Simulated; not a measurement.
Cubic ReO3 was calculated with RPBE (plane waves, PAW).

Settings: plane-wave cutoff 520 eV, 14×14×14 k mesh, Fermi–Dirac smearing 0.05 eV, no spin polarisation, scalar-relativistic PAW data made under PBE.

The volume scan:

```csv
V (Å³/atom),E − E_lowest (meV/atom),P (GPa)
12.828,39.65,16.44
13.101,16.94,10.33
13.373,4.07,4.87
13.646,0.00,0.00
13.919,3.78,-4.36
14.192,14.57,-8.24
14.465,31.62,-11.70
```

Question: Estimate the bulk modulus and its pressure derivative from these points.

Answer: V0 = 13.646 Å³/atom, B0 = 230 GPa, B′ = 4.7 (fit to the energies at full precision).

Measured, for comparison: equilibrium volume per atom 13.18 Å³/atom (12 K, zero-point motion not removed; as tabulated in Božin et al. (2012), arXiv:1206.7116). Computed (rounded) less measured: equilibrium volume per atom +3.6 %.

Spin–orbit coupling is not included.

Computed values are for the static lattice.

The program is a first-principles code.
